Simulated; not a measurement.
A comparison from first-principles data. A wave plate or polarising prism needs a large difference between the ordinary and extraordinary index, and a gap wide enough to pass the light.

MgF2 serves as the reference. Wavelength 1310 nm, with the indices taken from ε∞; only gaps 0.6 eV or more above the photon energy were drawn.

Where the numbers come from: ε∞ across c, ε∞ along c: PBE, linear response; gap: HSE06, on its own or a semilocal cell. The D3 dispersion term is added in values of the rows GaS. Cells of the HSE06 gaps: the PBE+D3(BJ) cell for GaS; its own cell for 6H-AlN, MgF2, 4H-ZnS.

Model phases, started by placing the elements on a structure type or from a typed cell, with no claim that they are known: 6H-AlN. Over 15 meV/atom above the lowest phase of their formula at hand: 6H-AlN (17 meV/atom, r²SCAN). Spin–orbit coupling is left out unless named; it moves the gap of GaS by under 0.05 eV.

Model: n_o = √(ε∞ across c); n_e = √(ε∞ along c); Δn = n_e − n_o; zero-order plate = λ/(4|Δn|).

| crystal | ε∞ across c | ε∞ along c | E_g (eV) | measured gap (eV) | n_o | n_e | Δn | quarter-wave plate (μm) |
|---|---|---|---|---|---|---|---|---|
| GaS (P6₃/mmc) | 6.989 | 5.489 | 2.25 | 2.50 | (withheld) | (withheld) | (withheld) | (withheld) |
| 6H-AlN | 4.585 | 4.682 | 5.07 | – | 2.1413 | 2.1638 | 0.0225 | 15 |
| MgF2 (rutile), reference | 1.997 | 2.035 | 9.40 | 12.40 | 1.4132 | 1.4265 | 0.0133 | 25 |
| 4H-ZnS | 5.893 | 5.948 | 3.32 | – | (withheld) | (withheld) | (withheld) | (withheld) |

Q: What belongs in the gaps?

A: 
- GaS: n_o = √6.989 = 2.6437; n_e = √5.489 = 2.3429; Δn = 2.3429 − 2.6437 = −0.3008; plate thickness: 1310 nm/(4 × |−0.3008|) = 1.1 μm.
- 4H-ZnS: n_o = √5.893 = 2.4276; n_e = √5.948 = 2.4389; Δn = 2.4389 − 2.4276 = 0.0113; plate thickness: 1310 nm/(4 × |0.0113|) = 29 μm.

By plate thickness (thinnest first): GaS (1.1 ± 0.094), 6H-AlN (15 ± 5.1) ≈ MgF2 (25 ± 9.4) ≈ 4H-ZnS (29 ± 22). The ± follows from allowances picked for this note (ε∞ across c 0.5 %, ε∞ along c 0.5 %, 8 % for the model), carried to first order and added in quadrature; ≈ joins neighbours closer than their two ± added in quadrature. At the edge of that rule, so that a last digit could turn the call: MgF2 and 6H-AlN. 1 of the 3 others clearly beat the reference on this figure.

Positive uniaxial (n_e over n_o): 6H-AlN, MgF2, 4H-ZnS. Negative: GaS. For 4H-ZnS the k-mesh uncertainty of ε∞ (about 0.047) is nearly as large as the difference between its two values, so its sign and plate thickness are tentative.

Gap, computed minus measured: GaS −0.25 eV, MgF2 −3.00 eV.

ε∞ is the long-wavelength electronic value; dispersion raises indices towards the gap. A plate needs the c axis in its plane, while layered crystals cleave across c. Where several phases of a formula are at hand, those over 0.1 eV/atom above the lowest were not drawn (by r²SCAN where it compared them, else by the largest value; a layered or molecular lowest phase counts only with a dispersion term); other phases could lie lower still. Crystals of Pb, Bi, Tl or Hg, those whose gap spin–orbit coupling moves by over 0.3 eV, and those of Te, I or Sb with no such test at hand were not drawn. Rows are perfect crystals in the structures named, stable or not; films, defects and interfaces will differ. Rows were sampled with a lean to familiar crystals, related or not, whatever their agreement with measurement; tables with many equal figures were not kept. Limits of the draw: |Δn| over 0.006; no unfamiliar magnets, and cubic perovskites only if shown or known to be stable. As a rule kept out of such tables: 4f compounds, open-shell compounds run without a Hubbard term, cells found unstable in the tests at hand, cells close to a higher symmetry, and runs set to a pressure or over 12 % in volume from the crystal's fullest run. A dash marks a value that is not given here.

A measured value of the kinds listed is shown where the reference table holds a checked lead value of that kind for the structure, not marked there as doubtful, approximate or recalled, whatever its agreement with ours; values from the Materials Project, the COD, web pages and sources after 2024 are not used, and direct gaps only where our runs find the gap direct. Sources of the measured entries: GaS gap (compiled measured gap; kind and temperature not stated; temperature not stated), as given in Kothakonda et al. 2022, arXiv:2208.02841. MgF2 gap (temperature not stated), as given in Aguado et al. 1999, arXiv:cond-mat/9901145. Differences from them hold thermal and zero-point effects unless the basis says static lattice.
